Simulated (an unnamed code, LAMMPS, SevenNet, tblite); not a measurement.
## How well does each level of theory give the elastic constant C12 of zinc-blende ZnSe?

Reference value: 50.6 GPa (measured, temperature not stated, not corrected to a static lattice; as tabulated in Oses et al. (2018), arXiv:1811.08464).

```json
[
 {"level (code)": "ionic model grunwald2012 (rigid ions, LAMMPS)", "value (GPa)": "56.9", "cell (Å³/atom)": "25.07"},
 {"level (code)": "Stillinger–Weber CdTeZnSeHgS0.sw (LAMMPS)", "value (GPa)": "47.4", "cell (Å³/atom)": "22.77"},
 {"level (code)": "GFN1-xTB (tblite)", "value (GPa)": "36.4", "cell (Å³/atom)": "25.26"},
 {"level (code)": "GFN2-xTB (tblite)", "value (GPa)": "24.2", "cell (Å³/atom)": "25.55"},
 {"level (code)": "SevenNet-0", "value (GPa)": "49.8", "cell (Å³/atom)": "23.65"},
 {"level (code)": "LDA (unnamed code)", "value (GPa)": "(withheld)", "cell (Å³/atom)": "21.57"},
 {"level (code)": "PBE (unnamed code)", "value (GPa)": "(withheld)", "cell (Å³/atom)": "23.55"},
 {"level (code)": "PBEsol (unnamed code)", "value (GPa)": "53.1", "cell (Å³/atom)": "22.35"},
 {"level (code)": "r²SCAN (unnamed code)", "value (GPa)": "52.9", "cell (Å³/atom)": "22.73"},
 {"level (code)": "HSE06 (unnamed code)", "value (GPa)": "49.9", "cell (Å³/atom)": "23.16"},
 {"level (code)": "PBE0 (unnamed code)", "value (GPa)": "50.8", "cell (Å³/atom)": "23.09"}
]
```

Task: Fill in the missing entries.

Result: 
- LDA (unnamed code), value (GPa): 58.7
- PBE (unnamed code), value (GPa): 45.1

Differences against the reference: ionic model grunwald2012 +12.5 %, Stillinger–Weber CdTeZnSeHgS0.sw -6.3 %, GFN1-xTB -28 %, GFN2-xTB -52 %, SevenNet-0 -1.6 %, LDA +16.0 %, PBE -10.9 %, PBEsol +4.9 %, r²SCAN +4.5 %, HSE06 -1.4 %, PBE0 +0.4 %.

The reference's temperature isn't stated, so close values are not ranked against it. Off by more than 25 %, or 35 % on the side where a correction would as a rule narrow the miss (bounds picked here): GFN2-xTB (-52 %), GFN1-xTB (-28 %).

The measured value isn't corrected to a static lattice, so vibrations enter the comparison.  GFN1-xTB, GFN2-xTB: the method was fitted mainly to molecules. GFN1-xTB, GFN2-xTB: the run uses a supercell at the zone centre in place of a k mesh. Each level is taken at its own relaxed cell. Cutoffs and k meshes differ between the levels. The unnamed code's density-functional and Hartree–Fock values are scalar-relativistic unless marked +SOC, with PAW data made under PBE.

Empirical potentials (Stillinger–Weber CdTeZnSeHgS0.sw, ionic model grunwald2012) are fitted to chosen data: where that held the value shown, agreement is built in, and what lay outside the fit can be far off. Machine-learned potentials (SevenNet-0) are trained on DFT data: a solid inside that data is no test of them.

Differences are worked out from the printed values.
